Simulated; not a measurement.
# Si2 (triplet): the correlation ladder at distance Si1–Si2 = 3.668 Å, 6-31G

Aim: climb from Hartree-Fock through coupled cluster and multireference methods for Si2 (triplet) at one geometry and basis, and see what each rung misses.

Method: 6-31G, core rule «outside noble gas», up to 10 orbitals frozen; program: unnamed code, Gaussian basis.

The runs, in order: UHF; CCSD(T) on ROHF; CCSD(T) on UHF; BCCD(T) on ROHF; CISD as a restricted active space (open shells left free, so some higher excitations enter); CCSDT(Q) on ROHF; CCSDT(Q) on UHF; CISDTQ; CCSDTQ on ROHF; CCSDTQ on UHF; CASSCF and MRCISD+Q, 4 electrons in 4 orbitals; CASSCF and NEVPT2, 4 electrons in 4 orbitals; CASSCF and MRCISD+Q, 8 electrons in 8 orbitals; CASSCF and NEVPT2, 8 electrons in 8 orbitals; Full CI; Full CI in the symmetry of the determinant.

29 further runs of the same task are left out: 19 that didn't finish, 10 set aside as unsound or not needed. Runs told in other sessions of the task aren't counted.

**1. The system**

The geometry derives from a PBE0/def2-TZVP stationary point (not a proven minimum). One bond is set to the value named and the two fragments are kept rigid.

2 atoms, charge 0, spin multiplicity 3.

Atoms are counted from 1 here; the program's logs count them from 0.

No contacts short enough for the rule that draws bonds.

As a file:

```xyz
2
Si2
Si    0.00000    0.00000    0.00000
Si    0.00000    0.00000    3.66800
```

In the tables R marks a restricted open-shell determinant and U an unrestricted one; 'pair' is the active space of 4 electrons in 4 orbitals; 'valence' is the active space of 8 electrons in 8 orbitals; energies count from the table's Hartree-Fock row.

**2. UHF**

Input file in.yaml:

```yaml
crystal:
  periodic: [false, false, false]
  atoms:
    - {symbol: Si, position_ang: [0.000000, 0.000000, 0.000000]}
    - {symbol: Si, position_ang: [0.000000, 0.000000, 3.668000]}
basis:
  gaussian: {orbitals: 6-31G}
magnetization: {spin_polarized: true, initial_magnetization: 2}
hamiltonian: {xc: hf}
output: {orbitals: {seedname: orbitals}}
```

Launch:

```bash
$ dft run in.yaml --threads 1 --pin off --events-out ev --progress --plain --max-ram 2393MiB
```

Output:

```text
Functional definition: HF
  name "HF"
  cite "Fock, Z. Phys. 61, 126 (1930) doi:10.1007/BF01340294"
  parent pbe
  exchange = exact_x
  correlation = 0
280 factors; integrals over basis functions are off by at most 1.7e-4 eV
mean field evaluation 1: about -15715.9620 eV, gradient 2.5e0 eV
mean field evaluation 2: about -15715.9629 eV, gradient 2.5e0 eV
mean field evaluation 4: about -15716.0925 eV, gradient 1.8e-1 eV
mean field evaluation 8: about -15716.0933 eV, gradient 8.3e-3 eV
mean field evaluation 16: about -15716.0932 eV, gradient 3.7e-5 eV
mean field evaluation 32: about -15718.3987 eV, gradient 1.6e-1 eV
mean field evaluation 64: about -15718.4792 eV, gradient 9.8e-1 eV
mean field evaluation 96: about -15717.4195 eV, gradient 1.8e0 eV
mean field evaluation 128: about -15718.4659 eV, gradient 1.2e-1 eV
mean field evaluation 160: about -15718.3946 eV, gradient 4.8e-2 eV
mean field evaluation 192: about -15715.9950 eV, gradient 3.1e0 eV
mean field evaluation 224: about -15718.0226 eV, gradient 2.7e0 eV
mean field evaluation 256: about -15717.9347 eV, gradient 4.4e-1 eV
mean field evaluation 288: about -15716.6491 eV, gradient 1.3e0 eV
mean field evaluation 320: about -15718.4015 eV, gradient 5.3e-2 eV
mean field evaluation 352: about -15715.9620 eV, gradient 2.5e0 eV
mean field evaluation 384: about -15718.4783 eV, gradient 1.1e0 eV
mean field -15718.51205758 eV, -577.6446637260 hartree, gradient 2.6e-6 eV, S^2 2.992944; 14 other end points of the search recorded, 0 dependent functions left out
reference -15718.51205758 eV, -577.6446637260 hartree; 15, 13 occupied and 11, 13 virtual orbitals, 280 factors
Total energy: -15718.51205758 eV, -577.6446637260 hartree
```

Run time: 1.3 s. Hardware: 1 thread of Arm Neoverse V1, shared host.

From the report: ⟨S²⟩ of the determinant 2.993 (pure triplet: 2.00). The determinant of HF (⟨S²⟩ 2.99) is far from a pure spin state, so its energy mixes those of several spin states; that is harmless only where they are near-degenerate.

**3. CCSD(T) on ROHF**

Input file in.yaml:

```yaml
crystal:
  periodic: [false, false, false]
  atoms:
    - {symbol: Si, position_ang: [0.000000, 0.000000, 0.000000]}
    - {symbol: Si, position_ang: [0.000000, 0.000000, 3.668000]}
basis:
  gaussian: {orbitals: 6-31G}
magnetization: {spin_polarized: false, initial_magnetization: 2}
correlation: {method: ccsd_t, electrons: outside_noble_gas}
output: {forces: true}
```

The command is unchanged.

Output (excerpt; [...] marks lines left out):

```text
Functional definition: HF
  name "HF"
  cite "Fock, Z. Phys. 61, 126 (1930) doi:10.1007/BF01340294"
  parent pbe
[...]
280 factors; integrals over basis functions are off by at most 1.7e-4 eV
[...]
mean field -15717.61332253 eV, -577.6116358220 hartree, gradient 2.8e-6 eV, S^2 2.000000; 40 other end points of the search recorded, 0 dependent functions left out
[...]
determinant -15717.61332253 eV, -577.6116358220 hartree, with singles and doubles -15719.48965988 eV, -577.6805899477 hartree
determinant -15717.60077666 eV, -577.6111747697 hartree, with singles and doubles -15720.25177401 eV, -577.7085971255 hartree
determinant -15717.60077666 eV, -577.6111747697 hartree, with singles and doubles -15720.25177673 eV, -577.7085972254 hartree
determinant -15717.53069549 eV, -577.6085993344 hartree, with singles and doubles -15720.14527003 eV, -577.7046831765 hartree
[...]
unrestricted determinant -15718.51205758 eV, -577.6446637260 hartree, S^2 2.9929
10 core orbitals not correlated: weight in the atoms' cores, before any rotation towards them, 1.000 or more for the frozen orbitals, at most 0.000 for the correlated occupied ones
reference -15717.53069549 eV, -577.6085993344 hartree; 5, 3 occupied and 11, 13 virtual orbitals, 280 factors
second order -1.61659180 eV of doubles, -0.00436599 eV of singles
cycle   1  -2.08891024 eV  change   -5.3e-1 eV  update   1.1e-1
[...]
cycle  21  -2.66719585 eV  change    3.2e-7 eV  update   3.6e-7
perturbative correction -0.09218882 eV, -0.0033878765 hartree
WARN: these amplitudes may be one of several solutions (largest doubles amplitude 0.38, level shift 0.46 eV)
[...]
Total energy: -15720.29008016 eV, -577.7100048506 hartree
Atom 0 at     0.000000     0.000000     0.000000 Å, force     0.000000     0.000000     0.376970 eV/Å
Atom 1 at     0.000000     0.000000     3.668000 Å, force    -0.000000     0.000000    -0.376970 eV/Å
Dipole moment:     0.000000    -0.000000     0.000000 e Å
```

Run time: 7.5 s. Hardware: 1 thread of Arm Neoverse V1, shared host.

From the report: correlation -2.7594 eV; T1 0.022; largest double amplitude 0.38. The report flags that the cluster equations may have other roots.

**4. CCSD(T) on UHF**

Changes to in.yaml since step 3:

```diff
@@ -7,3 +7,3 @@
   gaussian: {orbitals: 6-31G}
-magnetization: {spin_polarized: false, initial_magnetization: 2}
+magnetization: {spin_polarized: true, initial_magnetization: 2}
 correlation: {method: ccsd_t, electrons: outside_noble_gas}
```

The command is unchanged.

Output (excerpt; [...] marks lines left out):

```text
Functional definition: HF
  name "HF"
  cite "Fock, Z. Phys. 61, 126 (1930) doi:10.1007/BF01340294"
  parent pbe
[...]
280 factors; integrals over basis functions are off by at most 1.7e-4 eV
[...]
mean field -15718.51205758 eV, -577.6446637260 hartree, gradient 2.6e-6 eV, S^2 2.992944; 64 other end points of the search recorded, 0 dependent functions left out
determinant -15718.51205758 eV, -577.6446637260 hartree, with singles and doubles -15720.17204578 eV, -577.7056671671 hartree
determinant -15718.41689143 eV, -577.6411664345 hartree, with singles and doubles -15720.18192589 eV, -577.7060302545 hartree
determinant -15718.39921827 eV, -577.6405169576 hartree, with singles and doubles -15720.22743525 eV, -577.7077026927 hartree
determinant -15718.37370877 eV, -577.6395795010 hartree, with singles and doubles -15720.10923678 eV, -577.7033589788 hartree
[...]
determinant -15716.09321981 eV, -577.5557730773 hartree, with singles and doubles -15719.87046909 eV, -577.6945844281 hartree
[...]
10 core orbitals not correlated: weight in the atoms' cores, before any rotation towards them, 1.000 or more for the frozen orbitals, at most 0.000 for the correlated occupied ones
reference -15717.60780734 eV, -577.6114331424 hartree; 5, 3 occupied and 11, 13 virtual orbitals, 280 factors
second order -1.64354520 eV of doubles, -0.00000000 eV of singles
cycle   1  -2.09352500 eV  change   -5.3e-1 eV  update   1.1e-1
[...]
cycle  23  -2.68324295 eV  change    2.6e-6 eV  update   7.9e-7
perturbative correction -0.09991399 eV, -0.0036717714 hartree
WARN: these amplitudes may be one of several solutions (largest doubles amplitude 0.37, level shift 0.60 eV)
[...]
Total energy: -15720.39096428 eV, -577.7137122735 hartree
Atom 0 at     0.000000     0.000000     0.000000 Å, force    -0.000000    -0.000000     0.728326 eV/Å
Atom 1 at     0.000000     0.000000     3.668000 Å, force    -0.000000    -0.000000    -0.728326 eV/Å
Dipole moment:    -0.000000     0.000000    -0.000001 e Å
```

Wall time 11 s (1 thread of Arm Neoverse V1, shared host).

From the report: ⟨S²⟩ of the determinant 2.002 (pure triplet: 2.00); correlation -2.7832 eV; T1 0.043; largest double amplitude 0.37. The report flags that the cluster equations may have other roots.

**5. BCCD(T) on ROHF**

Input file in.yaml:

```yaml
crystal:
  periodic: [false, false, false]
  atoms:
    - {symbol: Si, position_ang: [0.000000, 0.000000, 0.000000]}
    - {symbol: Si, position_ang: [0.000000, 0.000000, 3.668000]}
basis:
  gaussian: {orbitals: 6-31G}
magnetization: {spin_polarized: false, initial_magnetization: 2}
correlation: {method: bccd_t, electrons: outside_noble_gas}
```

Launched as before.

Output (excerpt; [...] marks lines left out):

```text
Functional definition: HF
  name "HF"
  cite "Fock, Z. Phys. 61, 126 (1930) doi:10.1007/BF01340294"
  parent pbe
[...]
280 factors; integrals over basis functions are off by at most 1.7e-4 eV
[...]
mean field -15717.61332253 eV, -577.6116358220 hartree, gradient 2.8e-6 eV, S^2 2.000000; 40 other end points of the search recorded, 0 dependent functions left out
[...]
determinant -15717.61332253 eV, -577.6116358220 hartree, with singles and doubles -15719.48965988 eV, -577.6805899477 hartree
determinant -15717.60077666 eV, -577.6111747697 hartree, with singles and doubles -15720.25177401 eV, -577.7085971255 hartree
determinant -15717.60077666 eV, -577.6111747697 hartree, with singles and doubles -15720.25177673 eV, -577.7085972254 hartree
determinant -15717.53069549 eV, -577.6085993344 hartree, with singles and doubles -15720.14527003 eV, -577.7046831765 hartree
[...]
determinant -15716.94594272 eV, -577.5871100665 hartree, with singles and doubles -15720.07311298 eV, -577.7020314539 hartree
determinant -15716.08566889 eV, -577.5554955861 hartree, with singles and doubles -15719.87051741 eV, -577.6945862038 hartree
[...]
unrestricted determinant -15718.51205758 eV, -577.6446637260 hartree, S^2 2.9929
10 core orbitals not correlated: weight in the atoms' cores, before any rotation towards them, 1.000 or more for the frozen orbitals, at most 0.000 for the correlated occupied ones
reference -15717.53069549 eV, -577.6085993344 hartree; 5, 3 occupied and 11, 13 virtual orbitals, 280 factors
second order -1.61659180 eV of doubles, -0.00436599 eV of singles
cycle   1  -2.66628937 eV  change    9.1e-4 eV  update   4.1e-3
[...]
cycle  10  -2.66939329 eV  change    2.3e-6 eV  update   4.4e-6
perturbative correction -0.08888551 eV, -0.0032664821 hartree
WARN: these amplitudes may be one of several solutions (largest doubles amplitude 0.38, level shift 0.46 eV)
Total energy: -15720.28897429 eV, -577.7099642107 hartree
```

Wall time 7 s (1 thread of Arm Neoverse V1, shared host).

From the report: correlation -2.7583 eV; largest double amplitude 0.38. The report flags that the cluster equations may have other roots.

**6. CISD as a restricted active space (open shells left free, so some higher excitations enter)**

Changes to in.yaml since step 5:

```diff
@@ -8,2 +8,2 @@
 magnetization: {spin_polarized: false, initial_magnetization: 2}
-correlation: {method: bccd_t, electrons: outside_noble_gas}
+correlation: {active_space: {ras: {orbitals: [3, 2, 11], electrons: 8, max_holes: 2, max_particles: 2}, fixed_orbitals: true}}
```

The command is unchanged.

Output (excerpt; [...] marks lines left out):

```text
Functional definition: HF
  name "HF"
  cite "Fock, Z. Phys. 61, 126 (1930) doi:10.1007/BF01340294"
  parent pbe
[...]
280 factors; integrals over basis functions are off by at most 1.7e-4 eV
[...]
mean field -15717.61332253 eV, -577.6116358220 hartree, gradient 1.3e-6 eV, S^2 2.000000; 25 other end points of the search recorded, 0 dependent functions left out
reference -15717.61332253 eV, -577.6116358220 hartree; 15, 13 occupied and 11, 13 virtual orbitals, 280 factors
state -15719.55258899 eV, -577.6829025498 hartree
Total energy: -15719.55258899 eV, -577.6829025498 hartree
```

Wall time 1.8 s (1 thread of Arm Neoverse V1, shared host).

From the report: 2,750 determinants.

**7. CCSDT(Q) on ROHF**

Changes to in.yaml since step 6:

```diff
@@ -8,2 +8,2 @@
 magnetization: {spin_polarized: false, initial_magnetization: 2}
-correlation: {active_space: {ras: {orbitals: [3, 2, 11], electrons: 8, max_holes: 2, max_particles: 2}, fixed_orbitals: true}}
+correlation: {method: ccsdt_q, electrons: outside_noble_gas}
```

Launched as before.

Output (excerpt; [...] marks lines left out):

```text
Functional definition: HF
  name "HF"
  cite "Fock, Z. Phys. 61, 126 (1930) doi:10.1007/BF01340294"
  parent pbe
[...]
485 factors; integrals over basis functions are off by at most 7.2e-8 eV
[...]
mean field -15717.61339543 eV, -577.6116385011 hartree, gradient 1.4e-6 eV, S^2 2.000000; 40 other end points of the search recorded, 0 dependent functions left out
[...]
determinant -15717.61339543 eV, -577.6116385011 hartree, with singles and doubles -15719.48973160 eV, -577.6805925833 hartree
determinant -15717.60082248 eV, -577.6111764535 hartree, with singles and doubles -15720.25179964 eV, -577.7085980675 hartree
determinant -15717.53074221 eV, -577.6086010514 hartree, with singles and doubles -15720.14529607 eV, -577.7046841334 hartree
determinant -15717.53074221 eV, -577.6086010514 hartree, with singles and doubles -15720.14529557 eV, -577.7046841151 hartree
[...]
determinant -15716.94601514 eV, -577.5871127276 hartree, with singles and doubles -15720.07311120 eV, -577.7020313882 hartree
determinant -15716.08578117 eV, -577.5554997124 hartree, with singles and doubles -15719.87057779 eV, -577.6945884229 hartree
[...]
unrestricted determinant -15718.51212879 eV, -577.6446663428 hartree, S^2 2.9929
10 core orbitals not correlated: weight in the atoms' cores, before any rotation towards them, 1.000 or more for the frozen orbitals, at most 0.000 for the correlated occupied ones
reference -15717.53074221 eV, -577.6086010514 hartree; 5, 3 occupied and 11, 13 virtual orbitals, 485 factors
second order -1.61663158 eV of doubles, -0.00436622 eV of singles
cycle   1  -2.08890771 eV  change   -5.3e-1 eV  update   1.1e-1
[...]
cycle  43  -2.78093024 eV  change   -3.4e-7 eV  update   3.9e-7
perturbative correction -0.01132566 eV, -0.0004162103 hartree
WARN: these amplitudes may be one of several solutions (largest doubles amplitude 0.40, level shift 0.46 eV)
Total energy: -15720.32299812 eV, -577.7112145631 hartree
```

Run time: 15 s. Hardware: 1 thread of Arm Neoverse V1, shared host.

From the report: correlation -2.7923 eV; T1 0.023; largest double amplitude 0.40. The report flags that the cluster equations may have other roots.

**8. CCSDT(Q) on UHF**

Changes to in.yaml since step 7:

```diff
@@ -7,3 +7,3 @@
   gaussian: {orbitals: 6-31G}
-magnetization: {spin_polarized: false, initial_magnetization: 2}
+magnetization: {spin_polarized: true, initial_magnetization: 2}
 correlation: {method: ccsdt_q, electrons: outside_noble_gas}
```

Launched as before.

Output (excerpt; [...] marks lines left out):

```text
Functional definition: HF
  name "HF"
  cite "Fock, Z. Phys. 61, 126 (1930) doi:10.1007/BF01340294"
  parent pbe
[...]
485 factors; integrals over basis functions are off by at most 7.2e-8 eV
[...]
mean field -15718.51212879 eV, -577.6446663428 hartree, gradient 1.4e-6 eV, S^2 2.992943; 68 other end points of the search recorded, 0 dependent functions left out
determinant -15718.51212879 eV, -577.6446663428 hartree, with singles and doubles -15720.17210396 eV, -577.7056693053 hartree
determinant -15718.41696505 eV, -577.6411691398 hartree, with singles and doubles -15720.18199207 eV, -577.7060326865 hartree
determinant -15718.39929371 eV, -577.6405197301 hartree, with singles and doubles -15720.22747676 eV, -577.7077042180 hartree
determinant -15718.38103353 eV, -577.6398486809 hartree, with singles and doubles -15720.12717189 eV, -577.7040180820 hartree
[...]
determinant -15717.36688970 eV, -577.6025795826 hartree, with singles and doubles -15719.87256641 eV, -577.6946615034 hartree
determinant -15717.35576656 eV, -577.6021708148 hartree, with singles and doubles -15719.90546608 eV, -577.6958705440 hartree
determinant -15716.09333243 eV, -577.5557772160 hartree, with singles and doubles -15719.87052896 eV, -577.6945866285 hartree
10 core orbitals not correlated: weight in the atoms' cores, before any rotation towards them, 1.000 or more for the frozen orbitals, at most 0.000 for the correlated occupied ones
reference -15717.60785357 eV, -577.6114348414 hartree; 5, 3 occupied and 11, 13 virtual orbitals, 485 factors
second order -1.64358841 eV of doubles, -0.00000000 eV of singles
cycle   1  -2.09352562 eV  change   -5.3e-1 eV  update   1.1e-1
[...]
cycle  42  -2.83559349 eV  change    3.3e-8 eV  update   2.1e-7
perturbative correction -0.03258639 eV, -0.0011975276 hartree
WARN: these amplitudes may be one of several solutions (largest doubles amplitude 0.38, level shift 0.60 eV)
Total energy: -15720.47603345 eV, -577.7168385077 hartree
```

Wall time 18 s (1 thread of Arm Neoverse V1, shared host).

From the report: ⟨S²⟩ of the determinant 2.002 (pure triplet: 2.00); correlation -2.8682 eV; T1 0.073; largest double amplitude 0.38. The report flags that the cluster equations may have other roots.

**9. CISDTQ**

Input file in.yaml:

```yaml
crystal:
  periodic: [false, false, false]
  atoms:
    - {symbol: Si, position_ang: [0.000000, 0.000000, 0.000000]}
    - {symbol: Si, position_ang: [0.000000, 0.000000, 3.668000]}
basis:
  gaussian: {orbitals: 6-31G}
magnetization: {spin_polarized: false, initial_magnetization: 2}
correlation: {active_space: {ras: {orbitals: [3, 2, 11], electrons: 8, max_holes: 4, max_particles: 4}, fixed_orbitals: true}}
```

The command is unchanged.

Output (excerpt; [...] marks lines left out):

```text
Functional definition: HF
  name "HF"
  cite "Fock, Z. Phys. 61, 126 (1930) doi:10.1007/BF01340294"
  parent pbe
[...]
280 factors; integrals over basis functions are off by at most 1.7e-4 eV
[...]
mean field -15717.61332253 eV, -577.6116358220 hartree, gradient 1.3e-6 eV, S^2 2.000000; 25 other end points of the search recorded, 0 dependent functions left out
reference -15717.61332253 eV, -577.6116358220 hartree; 15, 13 occupied and 11, 13 virtual orbitals, 280 factors
state -15720.46442536 eV, -577.7164119184 hartree
Total energy: -15720.46442536 eV, -577.7164119184 hartree
```

It took 6 s on 1 thread of Arm Neoverse V1, shared host.

From the report: 142,604 determinants.

**10. CCSDTQ on ROHF**

Changes to in.yaml since step 9:

```diff
@@ -8,2 +8,2 @@
 magnetization: {spin_polarized: false, initial_magnetization: 2}
-correlation: {active_space: {ras: {orbitals: [3, 2, 11], electrons: 8, max_holes: 4, max_particles: 4}, fixed_orbitals: true}}
+correlation: {method: ccsdtq, electrons: outside_noble_gas}
```

The command is unchanged.

Output (excerpt; [...] marks lines left out):

```text
Functional definition: HF
  name "HF"
  cite "Fock, Z. Phys. 61, 126 (1930) doi:10.1007/BF01340294"
  parent pbe
[...]
485 factors; integrals over basis functions are off by at most 7.2e-8 eV
[...]
mean field -15717.61339543 eV, -577.6116385011 hartree, gradient 1.4e-6 eV, S^2 2.000000; 40 other end points of the search recorded, 0 dependent functions left out
[...]
determinant -15717.61339543 eV, -577.6116385011 hartree, with singles and doubles -15719.48973160 eV, -577.6805925833 hartree
determinant -15717.60082248 eV, -577.6111764535 hartree, with singles and doubles -15720.25179964 eV, -577.7085980675 hartree
determinant -15717.53074221 eV, -577.6086010514 hartree, with singles and doubles -15720.14529607 eV, -577.7046841334 hartree
determinant -15717.53074221 eV, -577.6086010514 hartree, with singles and doubles -15720.14529557 eV, -577.7046841151 hartree
determinant -15717.40809028 eV, -577.6040936759 hartree, with singles and doubles -15719.29512971 eV, -577.6734410959 hartree
[...]
determinant -15716.94601514 eV, -577.5871127276 hartree, with singles and doubles -15720.07311120 eV, -577.7020313882 hartree
determinant -15716.08578117 eV, -577.5554997124 hartree, with singles and doubles -15719.87057779 eV, -577.6945884229 hartree
[...]
unrestricted determinant -15718.51212879 eV, -577.6446663428 hartree, S^2 2.9929
10 core orbitals not correlated: weight in the atoms' cores, before any rotation towards them, 1.000 or more for the frozen orbitals, at most 0.000 for the correlated occupied ones
reference -15717.53074221 eV, -577.6086010514 hartree; 5, 3 occupied and 11, 13 virtual orbitals, 485 factors
second order -1.61663158 eV of doubles, -0.00436622 eV of singles
cycle   1  -2.08890771 eV  change   -5.3e-1 eV  update   1.1e-1
[...]
cycle  95  -2.79764188 eV  change    3.7e-8 eV  update   3.9e-7
WARN: these amplitudes may be one of several solutions (largest doubles amplitude 0.41, level shift 0.46 eV)
WARN: in the space of 9 natural orbitals, full CI finds another state of this spin 0.112 eV below this run's state, or below the method's energy where it doesn't find this run's state
Total energy: -15720.32838409 eV, -577.7114124942 hartree
```

It took 77 s on 1 thread of Arm Neoverse V1, shared host.

From the report: correlation -2.7976 eV; T1 0.023; largest double amplitude 0.41. The report flags that the cluster equations may have other roots.

[end of part 1 of 2]
